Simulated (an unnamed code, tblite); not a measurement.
# The cluster Ir₂O₂+: spin states and exact exchange

Is the doublet the ground state of the cluster Ir₂O₂+? Other spin states are computed and compared level by level.

Method: as each input shows; program: unnamed code, Gaussian basis.

The runs, in order: quartet, relaxed (GFN1-xTB, GFN2-xTB, PBE0-D4/def2-TZVP, PBE-D4/def2-TZVP, r2SCAN-D4/def2-TZVP, B97M-V/def2-TZVP, LC-ωPBE/def2-TZVP, ωB97X-V/def2-TZVP, B2PLYP/def2-TZVP, HF/def2-TZVP, PBE+5HF/def2-TZVP, PBE+10HF/def2-TZVP, PBE+15HF/def2-TZVP, PBE+35HF/def2-TZVP, PBE+50HF/def2-TZVP, CCSD(T)/def2-SVP, MP2/def2-TZVP, RPA/def2-TZVP); the doublet's energies come from earlier runs.

## Step 1: The relaxed structure

The doublet was relaxed beforehand with PBE-D4/def2-TZVP. At that level it is the lowest of the isomers that a small search found.

4 atoms, charge 1, spin multiplicity 2.

Atoms are counted from 1 here; the program's logs count them from 0.

Bond lengths: Ir1–O4 1.827 Å, Ir2–O3 1.662 Å, Ir2–O4 1.994 Å. Angles: O3–Ir2–O4 160.1°, Ir1–O4–Ir2 74.8°.

Ir takes a core potential in the def2 sets. No spin-orbit coupling is included. The ion is computed in the gas phase, without counter-ions or solvent.

## Step 2: Relaxing the quartet

The input, in.yaml:

```yaml
crystal:
  periodic: [false, false, false]
  atoms:
    - {symbol: Ir, position_ang: [1.431209, -0.870149, 0.628149]}
    - {symbol: Ir, position_ang: [-0.540670, 0.064665, -0.172439]}
    - {symbol: O, position_ang: [-2.140061, -0.077144, -0.601267]}
    - {symbol: O, position_ang: [1.249532, 0.882628, 0.145547]}
basis:
  gaussian: {orbitals: def2-TZVP}
total_charge: 1
magnetization: {spin_polarized: true, initial_magnetization: 3}
hamiltonian: {xc: pbe, dispersion: d4}
scf: {lower_state_search: "off"}
output: {orbitals: {seedname: orbitals}}
relax: {f_tol: 0.02, max_steps: 100}
```

The run is started by

```bash
$ dft run in.yaml --threads 4 --pin off --events-out ev --progress --plain --max-ram 3916MiB
```

Log, cut to the lines that bear on the results:

```text
Functional definition: PBE
  name "PBE"
  cite "Perdew, Burke & Ernzerhof, Phys. Rev. Lett. 77, 3865 (1996) doi:10.1103/PhysRevLett.77.3865"
  parent pbe
[...]
1006 factors; their error is unknown
[...]
mean field -9763.70848011 eV, -358.8096685649 hartree, gradient 2.7e-6 eV, S^2 3.781946; 0 other end points of the search recorded, 0 dependent functions left out
[...]
reference -9763.70852131 eV, -358.8096700788 hartree; 26, 23 occupied and 116, 119 virtual orbitals, 1006 factors
relax step   1: F+E_penalty+E_count = -9763.81932588 eV  Δ(F+E_penalty+E_count) = +0.000e0 eV  max|allowed force component| = 1.290e0 eV/Å  Δτ_max = 0.0000 Å  (74 SCF iters, accepted)
[...]
relax step   4: F+E_penalty+E_count = -9763.94542539 eV  Δ(F+E_penalty+E_count) = -5.484e-3 eV  max|allowed force component| = 1.230e-1 eV/Å  Δτ_max = 0.0185 Å  (32 SCF iters, accepted)
[...]
relax step   7: F+E_penalty+E_count = -9763.94619330 eV  Δ(F+E_penalty+E_count) = -2.888e-4 eV  max|allowed force component| = 4.499e-2 eV/Å  Δτ_max = 0.0339 Å  (38 SCF iters, accepted)
[...]
relax step  10: F+E_penalty+E_count = -9763.94865971 eV  Δ(F+E_penalty+E_count) = -1.394e-3 eV  max|allowed force component| = 2.941e-2 eV/Å  Δτ_max = 0.0462 Å  (41 SCF iters, accepted)
[...]
relax step  12: F+E_penalty+E_count = -9763.94873351 eV  Δ(F+E_penalty+E_count) = +1.828e-4 eV  max|allowed force component| = 9.435e-2 eV/Å  Δτ_max = 0.0050 Å  (34 SCF iters, rejected (line search))
[...]
relax step  13: F+E_penalty+E_count = -9763.94916593 eV  Δ(F+E_penalty+E_count) = -2.496e-4 eV  max|allowed force component| = 7.336e-3 eV/Å  Δτ_max = 0.0024 Å  (31 SCF iters, accepted)
Total energy: -9763.94920669 eV, -358.8185151034 hartree
Atom 0 at     1.480957    -0.916301     0.623011 Å, force    -0.001670     0.004496    -0.000063 eV/Å
Atom 1 at    -0.558307     0.116186    -0.014560 Å, force     0.004342    -0.001474    -0.007336 eV/Å
Atom 2 at    -2.091598    -0.072187    -0.681904 Å, force     0.004218     0.002524     0.005256 eV/Å
Atom 3 at     1.168958     0.872302     0.073443 Å, force    -0.006890    -0.005546     0.002143 eV/Å
Dipole moment:     0.478392    -0.414758     0.252114 e Å
Checks for a lower state left out: stability, starts, cluster_reference, orbital_swaps, neighbouring_geometries, increment
```

It took 50 s on 4 threads of Intel Xeon at 2.50GHz, shared host.

The steps of the relaxation:

| step | energy from step 1 (eV) | largest force component (eV/Å) |
| --- | --- | --- |
| 1 | 0.0000 | 1.2896 |
| 2 | -0.0807 | 0.9884 |
| 3 | -0.1206 | 0.3592 |
| 4 | -0.1261 | 0.1230 |
| 5 | -0.1265 | 0.0346 |
| 6 | -0.1266 | 0.0062 |
| 7 | -0.1269 | 0.0450 |
| 8 | -0.1270 | 0.0132 |
| 9 | -0.1279 | 0.0616 |
| 10 | -0.1293 | 0.0294 |
| 11 | -0.1296 | 0.1212 |
| 12 | -0.1294 | 0.0943 |
| 13 | -0.1298 | 0.0073 |

The force was under the threshold of 0.02 eV/Å already at step 6, but the program went on to step 13.

Close pairs (by a distance rule), those that changed most:

| bond | before (Å) | after (Å) | change (Å) |
| --- | --- | --- | --- |
| Ir2–O4 | 1.994 | 1.888 | -0.106 |
| Ir1–O4 | 1.827 | 1.897 | +0.070 |
| Ir1–Ir2 | 2.324 | 2.373 | +0.049 |
| Ir2–O3 | 1.662 | 1.683 | +0.021 |

## Step 3: Quartet, first pass, PBE0-D4/def2-SVP

start.molden holds the orbitals of an earlier run on this state, given as this run's starting guess.

The input, in.yaml:

```yaml
crystal:
  periodic: [false, false, false]
  atoms:
    - {symbol: Ir, position_ang: [1.480957, -0.916301, 0.623011]}
    - {symbol: Ir, position_ang: [-0.558307, 0.116186, -0.014560]}
    - {symbol: O, position_ang: [-2.091598, -0.072187, -0.681904]}
    - {symbol: O, position_ang: [1.168958, 0.872302, 0.073443]}
basis:
  gaussian: {orbitals: def2-SVP, initial_orbitals: start.molden}
total_charge: 1
magnetization: {spin_polarized: true, initial_magnetization: 3}
hamiltonian: {xc: pbe0, dispersion: d4}
output: {orbitals: {seedname: orbitals}}
```

Launched as before.

Log, cut to the lines that bear on the results:

```text
Functional definition: PBE0
  name "PBE0"
  cite "Adamo & Barone, J. Chem. Phys. 110, 6158 (1999) doi:10.1063/1.478522"
  cite "Perdew, Burke & Ernzerhof, Phys. Rev. Lett. 77, 3865 (1996) doi:10.1103/PhysRevLett.77.3865"
  parent pbe
[...]
894 factors; integrals over basis functions are off by at most 8.4e-4 eV
[...]
mean field -9752.83101985 eV, -358.4099292731 hartree, gradient 7.7e-6 eV, S^2 3.804787; 7 other end points of the search recorded, 0 dependent functions left out
reference -9752.83105462 eV, -358.4099305511 hartree; 26, 23 occupied and 66, 69 virtual orbitals, 894 factors
Total energy: -9752.92512736 eV, -358.4133876604 hartree
```

Wall time 12 s (4 threads of Intel Xeon at 2.50GHz, shared host).

Report: HOMO -13.65 eV, LUMO -10.80 eV (over both spins); ⟨S²⟩ 3.805 (pure: 3.75).

## Step 4: Quartet, GFN1-xTB

Tight binding, by tblite at 300 K electronic temperature and without a spin-polarisation term:

```python
tblite.interface.Calculator('GFN1-xTB', numbers, positions, charge=1, uhf=3).singlepoint()
```

Energy -458.3796 eV.

## Step 5: Quartet, GFN2-xTB

Tight binding, by tblite at 300 K electronic temperature and without a spin-polarisation term:

```python
tblite.interface.Calculator('GFN2-xTB', numbers, positions, charge=1, uhf=3).singlepoint()
```

Energy -413.3143 eV.

## Step 6: Quartet, PBE0-D4/def2-TZVP

in.yaml: that of step 3 with these lines changed.

```diff
@@ -8,3 +8,3 @@
 basis:
-  gaussian: {orbitals: def2-SVP, initial_orbitals: start.molden}
+  gaussian: {orbitals: def2-TZVP, initial_orbitals: start.molden}
 total_charge: 1
@@ -12,2 +12,3 @@
 hamiltonian: {xc: pbe0, dispersion: d4}
+scf: {omitted_lower_state_checks: [starts]}
 output: {orbitals: {seedname: orbitals}}
```

Launched as before.

Log:

```text
Functional definition: PBE0
  name "PBE0"
  cite "Adamo & Barone, J. Chem. Phys. 110, 6158 (1999) doi:10.1063/1.478522"
  cite "Perdew, Burke & Ernzerhof, Phys. Rev. Lett. 77, 3865 (1996) doi:10.1103/PhysRevLett.77.3865"
  parent pbe
  parameter a = 0.25
  parameter kappa = 0.804
  parameter beta = 0.06672455060314922
  exchange = (1 - a)*pbe_x(kappa = kappa, mu = beta*pi^2/3) + a*exact_x
  correlation = pbe_c(beta = beta)
these checks for a lower state are left out or cut short: starts
1124 factors; their error is unknown
mean field evaluation 1: about -9756.1211 eV, gradient 9.8e1 eV
mean field evaluation 2: about -9758.8054 eV, gradient 2.9e0 eV
mean field evaluation 4: about -9758.8870 eV, gradient 1.3e-1 eV
mean field evaluation 8: about -9758.8871 eV, gradient 3.3e-5 eV
mean field -9758.88713978 eV, -358.6324875755 hartree, gradient 3.4e-6 eV, S^2 3.807265; 0 other end points of the search recorded, 0 dependent functions left out
reference -9758.88717033 eV, -358.6324886983 hartree; 26, 23 occupied and 116, 119 virtual orbitals, 1124 factors
Total energy: -9758.98124307 eV, -358.6359458076 hartree
Checks for a lower state left out: starts
```

Run time: 16 s. Hardware: 4 threads of Intel Xeon at 2.50GHz, shared host; peak memory 0.61 GiB.

Report: HOMO -13.51 eV, LUMO -10.67 eV (over both spins); ⟨S²⟩ 3.807 (pure: 3.75).

## Step 7: Quartet, PBE-D4/def2-TZVP

in.yaml: that of step 6 with these lines changed.

```diff
@@ -11,3 +11,3 @@
 magnetization: {spin_polarized: true, initial_magnetization: 3}
-hamiltonian: {xc: pbe0, dispersion: d4}
+hamiltonian: {xc: pbe, dispersion: d4}
 scf: {omitted_lower_state_checks: [starts]}
```

Launched as before.

Log:

```text
Functional definition: PBE
  name "PBE"
  cite "Perdew, Burke & Ernzerhof, Phys. Rev. Lett. 77, 3865 (1996) doi:10.1103/PhysRevLett.77.3865"
  parent pbe
  parameter kappa = 0.804
  parameter beta = 0.06672455060314922
  exchange = pbe_x(kappa = kappa, mu = beta*pi^2/3)
  correlation = pbe_c(beta = beta)
these checks for a lower state are left out or cut short: starts
1006 factors; their error is unknown
mean field evaluation 1: about -9763.4423 eV, gradient 7.0e0 eV
mean field evaluation 2: about -9763.8069 eV, gradient 8.2e-1 eV
mean field evaluation 4: about -9763.8415 eV, gradient 3.9e-3 eV
mean field evaluation 8: about -9763.8383 eV, gradient 1.8e-5 eV
mean field evaluation 16: about -9763.8383 eV, gradient 1.6e-5 eV
mean field -9763.83827119 eV, -358.8144382989 hartree, gradient 3.8e-6 eV, S^2 3.769580; 0 other end points of the search recorded, 0 dependent functions left out
reference -9763.83831195 eV, -358.8144397968 hartree; 26, 23 occupied and 116, 119 virtual orbitals, 1006 factors
Total energy: -9763.94920091 eV, -358.8185148911 hartree
Checks for a lower state left out: starts
```

It took 6 s on 4 threads of Intel Xeon at 2.50GHz, shared host.

Report: HOMO -12.31 eV, LUMO -11.94 eV (over both spins); ⟨S²⟩ 3.770 (pure: 3.75).

## Step 8: Quartet, r2SCAN-D4/def2-TZVP

in.yaml: that of step 7 with these lines changed.

```diff
@@ -11,3 +11,3 @@
 magnetization: {spin_polarized: true, initial_magnetization: 3}
-hamiltonian: {xc: pbe, dispersion: d4}
+hamiltonian: {xc: r2scan, dispersion: d4}
 scf: {omitted_lower_state_checks: [starts]}
```

The command is unchanged.

Log, cut to the lines that bear on the results:

```text
Functional definition: r2SCAN
  name "r2SCAN"
  cite "Furness, Kaplan, Ning, Perdew & Sun, J. Phys. Chem. Lett. 11, 8208 (2020) doi:10.1021/acs.jpclett.0c02405"
  cite "Furness, Kaplan, Ning, Perdew & Sun, J. Phys. Chem. Lett. 11, 9248 (2020) doi:10.1021/acs.jpclett.0c03077"
  parent r2scan
[...]
1006 factors; their error is unknown
[...]
mean field -9765.43032497 eV, -358.8729451964 hartree, gradient 6.2e-6 eV, S^2 3.794462; 0 other end points of the search recorded, 0 dependent functions left out
reference -9765.43034074 eV, -358.8729457759 hartree; 26, 23 occupied and 116, 119 virtual orbitals, 1006 factors
Total energy: -9765.45262920 eV, -358.8737648616 hartree
Checks for a lower state left out: starts
```

It took 20 s on 4 threads of Intel Xeon at 2.50GHz, shared host.

Report: HOMO -12.64 eV, LUMO -11.60 eV (over both spins); ⟨S²⟩ 3.794 (pure: 3.75).

## Step 9: Quartet, B97M-V/def2-TZVP

in.yaml: that of step 8 with these lines changed.

```diff
@@ -11,3 +11,3 @@
 magnetization: {spin_polarized: true, initial_magnetization: 3}
-hamiltonian: {xc: r2scan, dispersion: d4}
+hamiltonian: {xc: {name: B97M-V}}
 scf: {omitted_lower_state_checks: [starts]}
```

Same command.

Log, cut to the lines that bear on the results:

```text
Functional definition: B97M-V
  name "B97M-V"
  cite "Mardirossian & Head-Gordon, J. Chem. Phys. 142, 074111 (2015) doi:10.1063/1.4907719"
  cite "Becke, J. Chem. Phys. 107, 8554 (1997) doi:10.1063/1.475007"
  cite "Vydrov & Van Voorhis, J. Chem. Phys. 133, 244103 (2010) doi:10.1063/1.3521275"
  # Of w^i u^j: cxij and so on, Table III.
[...]
  gx(w, u) = cx00 + cx01*u + cx02*u^2 + (cx10 + cx11*u)*w
  gss(w, u) = css00 + css02*u^2 + css10*w + (css32*w^3 + css42*w^4)*u^2
  gos(w, u) = cos00 + cos01*u + cos03*u^3 + cos10*w + cos32*w^3*u^2
[...]
      + integral(e_c_pw_mod_opposite_spin*gos(b97_w_opposite, b97_u_opposite)) + vv10(b, c)
[...]
1006 factors; their error is unknown
[...]
mean field -9762.26582649 eV, -358.7566520220 hartree, gradient 1.0e-5 eV, S^2 3.789356; 0 other end points of the search recorded, 0 dependent functions left out
reference -9762.26588539 eV, -358.7566541866 hartree; 26, 23 occupied and 116, 119 virtual orbitals, 1006 factors
Total energy: -9762.26588539 eV, -358.7566541866 hartree
Checks for a lower state left out: starts
```

Run time: 36 s. Hardware: 4 threads of Intel Xeon at 2.50GHz, shared host.

From the report: HOMO -12.44 eV, LUMO -11.45 eV (over both spins); ⟨S²⟩ 3.789 (pure: 3.75).

## Step 10: Quartet, LC-ωPBE/def2-TZVP

in.yaml: that of step 9 with these lines changed.

```diff
@@ -11,3 +11,3 @@
 magnetization: {spin_polarized: true, initial_magnetization: 3}
-hamiltonian: {xc: {name: B97M-V}}
+hamiltonian: {xc: {name: LC-wPBE}}
 scf: {omitted_lower_state_checks: [starts]}
```

Launched as before.

Log, cut to the lines that bear on the results:

```text
Functional definition: LC-wPBE
  name "LC-wPBE"
  cite "Vydrov & Scuseria, J. Chem. Phys. 125, 234109 (2006) doi:10.1063/1.2409292"
  cite "Heyd & Scuseria, J. Chem. Phys. 120, 7274 (2004) doi:10.1063/1.1668634"
  cite "Ernzerhof & Perdew, J. Chem. Phys. 109, 3313 (1998) doi:10.1063/1.476928"
  cite "Perdew, Burke & Ernzerhof, Phys. Rev. Lett. 77, 3865 (1996) doi:10.1103/PhysRevLett.77.3865"
  parent pbe
[...]
1006 factors; their error is unknown
290 factors; integrals over basis functions are off by at most 6.9e-5 eV
[...]
mean field -9761.21226308 eV, -358.7179342809 hartree, gradient 4.9e-6 eV, S^2 3.823854; 0 other end points of the search recorded, 0 dependent functions left out
reference -9761.21226309 eV, -358.7179342812 hartree; 26, 23 occupied and 116, 119 virtual orbitals, 1006 factors
Total energy: -9761.21226309 eV, -358.7179342812 hartree
Checks for a lower state left out: starts
```

Run time: 16 s. Hardware: 4 threads of Intel Xeon at 2.50GHz, shared host.

Report: HOMO -16.00 eV, LUMO -8.01 eV (over both spins); ⟨S²⟩ 3.824 (pure: 3.75).

## Step 11: Quartet, ωB97X-V/def2-TZVP

in.yaml: that of step 10 with these lines changed.

```diff
@@ -11,3 +11,3 @@
 magnetization: {spin_polarized: true, initial_magnetization: 3}
-hamiltonian: {xc: {name: LC-wPBE}}
+hamiltonian: {xc: {name: wB97X-V}}
 scf: {omitted_lower_state_checks: [starts]}
```

The command is unchanged.

Log, cut to the lines that bear on the results:

```text
Functional definition: wB97X-V
  name "wB97X-V"
  cite "Mardirossian & Head-Gordon, Phys. Chem. Chem. Phys. 16, 9904 (2014) doi:10.1039/C3CP54374A"
  cite "Becke, J. Chem. Phys. 107, 8554 (1997) doi:10.1063/1.475007"
  cite "Vydrov & Van Voorhis, J. Chem. Phys. 133, 244103 (2010) doi:10.1063/1.3521275"
[...]
      + integral(e_c_pw_opposite_spin*poly(b97_u_opposite, cos0, cos1)) + vv10(b, c)
[...]
1060 factors; their error is unknown
213 factors; integrals over basis functions are off by at most 9.3e-6 eV
[...]
mean field -9759.44132253 eV, -358.6528534159 hartree, gradient 9.1e-6 eV, S^2 3.808009; 0 other end points of the search recorded, 0 dependent functions left out
reference -9759.44132093 eV, -358.6528533572 hartree; 26, 23 occupied and 116, 119 virtual orbitals, 1060 factors
Total energy: -9759.44132093 eV, -358.6528533572 hartree
Checks for a lower state left out: starts
```

Wall time 49 s (4 threads of Intel Xeon at 2.50GHz, shared host); peak memory 0.8 GiB.

Report: HOMO -15.67 eV, LUMO -8.36 eV (over both spins); ⟨S²⟩ 3.808 (pure: 3.75).

## Step 12: Quartet, B2PLYP/def2-TZVP

in.yaml: that of step 11 with these lines changed.

```diff
@@ -11,4 +11,3 @@
 magnetization: {spin_polarized: true, initial_magnetization: 3}
-hamiltonian: {xc: {name: wB97X-V}}
+hamiltonian: {xc: {name: B2PLYP}}
 scf: {omitted_lower_state_checks: [starts]}
-output: {orbitals: {seedname: orbitals}}
```

Same command.

Log, cut to the lines that bear on the results:

```text
Functional definition: B2PLYP
  name "B2PLYP"
  cite "Grimme, J. Chem. Phys. 124, 034108 (2006) doi:10.1063/1.2148954"
  cite "Becke, Phys. Rev. A 38, 3098 (1988) doi:10.1103/PhysRevA.38.3098"
  cite "Lee, Yang & Parr, Phys. Rev. B 37, 785 (1988) doi:10.1103/PhysRevB.37.785"
[...]
1162 factors; integrals over basis functions are off by at most 1.2e-3 eV
[...]
mean field -9739.08200106 eV, -357.9046621520 hartree, gradient 2.9e-6 eV, S^2 4.035390; 0 other end points of the search recorded, 0 dependent functions left out
2 core orbitals not correlated: weight in the atoms' cores, before any rotation towards them, 1.000 or more for the frozen orbitals, at most 0.000 for the correlated occupied ones
reference -9739.08214386 eV, -357.9046673999 hartree; 24, 21 occupied and 116, 119 virtual orbitals, 1162 factors
second order -47.82775259 eV of doubles, -0.00000000 eV of singles
Total energy: -9751.99563706 eV, -358.3792295219 hartree
Checks for a lower state left out: starts
```

It took 16 s on 4 threads of Intel Xeon at 2.50GHz, shared host.

From the report: ⟨S²⟩ 4.035 (pure: 3.75). Doubts: spin contamination.

## Step 13: Quartet, HF/def2-TZVP

in.yaml: that of step 12 with these lines changed.

```diff
@@ -11,3 +11,4 @@
 magnetization: {spin_polarized: true, initial_magnetization: 3}
-hamiltonian: {xc: {name: B2PLYP}}
+hamiltonian: {xc: hf}
 scf: {omitted_lower_state_checks: [starts]}
+output: {orbitals: {seedname: orbitals}}
```

The command is unchanged.

Log:

```text
Functional definition: HF
  name "HF"
  cite "Fock, Z. Phys. 61, 126 (1930) doi:10.1007/BF01340294"
  parent pbe
  exchange = exact_x
  correlation = 0
these checks for a lower state are left out or cut short: starts
1420 factors; their error is unknown
mean field evaluation 1: about -9692.7758 eV, gradient 1.9e1 eV
mean field evaluation 2: about -9695.0471 eV, gradient 2.6e0 eV
mean field evaluation 4: about -9695.7805 eV, gradient 6.3e-1 eV
mean field evaluation 8: about -9695.9890 eV, gradient 6.5e-3 eV
mean field evaluation 16: about -9695.9890 eV, gradient 1.0e-5 eV
mean field -9695.98903970 eV, -356.3210250317 hartree, gradient 5.5e-6 eV, S^2 4.759371; 0 other end points of the search recorded, 0 dependent functions left out
reference -9695.98903970 eV, -356.3210250317 hartree; 26, 23 occupied and 116, 119 virtual orbitals, 1420 factors
Total energy: -9695.98903970 eV, -356.3210250317 hartree
Checks for a lower state left out: starts
```

It took 14 s on 4 threads of Intel Xeon at 2.50GHz, shared host; peak memory 0.57 GiB.

Report: HOMO -16.10 eV, LUMO -5.96 eV (over both spins); ⟨S²⟩ 4.759 (pure: 3.75). Doubts: spin contamination.

## Step 14: Quartet, PBE+5HF/def2-TZVP

in.yaml: that of step 13 with these lines changed.

```diff
@@ -11,3 +11,3 @@
 magnetization: {spin_polarized: true, initial_magnetization: 3}
-hamiltonian: {xc: hf}
+hamiltonian: {xc: {text: "exchange = 0.95*pbe_x + 0.05*exact_x\ncorrelation = pbe_c"}}
 scf: {omitted_lower_state_checks: [starts]}
```

The command is unchanged.

Log:

```text
Functional definition: unnamed
  exchange = 0.95*pbe_x + 0.05*exact_x
  correlation = pbe_c
these checks for a lower state are left out or cut short: starts
1006 factors; their error is unknown
mean field evaluation 1: about -9762.5230 eV, gradient 5.6e0 eV
mean field evaluation 2: about -9762.7580 eV, gradient 5.5e-1 eV
mean field evaluation 4: about -9762.7818 eV, gradient 1.2e-1 eV
mean field evaluation 8: about -9762.7820 eV, gradient 4.1e-5 eV
mean field -9762.78195570 eV, -358.7756194205 hartree, gradient 8.1e-6 eV, S^2 3.774343; 0 other end points of the search recorded, 0 dependent functions left out
reference -9762.78199439 eV, -358.7756208423 hartree; 26, 23 occupied and 116, 119 virtual orbitals, 1006 factors
Total energy: -9762.78199439 eV, -358.7756208423 hartree
Checks for a lower state left out: starts
```

It took 7 s on 4 threads of Intel Xeon at 2.50GHz, shared host.

Report: HOMO -12.55 eV, LUMO -11.72 eV (over both spins); ⟨S²⟩ 3.774 (pure: 3.75).

## Step 15: Quartet, PBE+10HF/def2-TZVP

in.yaml: that of step 14 with these lines changed.

```diff
@@ -11,3 +11,3 @@
 magnetization: {spin_polarized: true, initial_magnetization: 3}
-hamiltonian: {xc: {text: "exchange = 0.95*pbe_x + 0.05*exact_x\ncorrelation = pbe_c"}}
+hamiltonian: {xc: {text: "exchange = 0.90*pbe_x + 0.10*exact_x\ncorrelation = pbe_c"}}
 scf: {omitted_lower_state_checks: [starts]}
```

The command is unchanged.

Log:

```text
Functional definition: unnamed
  exchange = 0.90*pbe_x + 0.10*exact_x
  correlation = pbe_c
these checks for a lower state are left out or cut short: starts
1006 factors; their error is unknown
mean field evaluation 1: about -9761.6038 eV, gradient 4.2e0 eV
mean field evaluation 2: about -9761.7362 eV, gradient 3.6e-1 eV
mean field evaluation 4: about -9761.7588 eV, gradient 9.7e-2 eV
mean field evaluation 8: about -9761.7589 eV, gradient 3.1e-5 eV
mean field -9761.75893065 eV, -358.7380239434 hartree, gradient 4.6e-6 eV, S^2 3.780553; 0 other end points of the search recorded, 0 dependent functions left out
reference -9761.75896729 eV, -358.7380252899 hartree; 26, 23 occupied and 116, 119 virtual orbitals, 1006 factors
Total energy: -9761.75896729 eV, -358.7380252899 hartree
Checks for a lower state left out: starts
```

Run time: 9.1 s. Hardware: 4 threads of Intel Xeon at 2.50GHz, shared host.

HOMO -12.79 eV, LUMO -11.47 eV (over both spins); ⟨S²⟩ 3.781 (pure: 3.75).

[end of part 1 of 2]
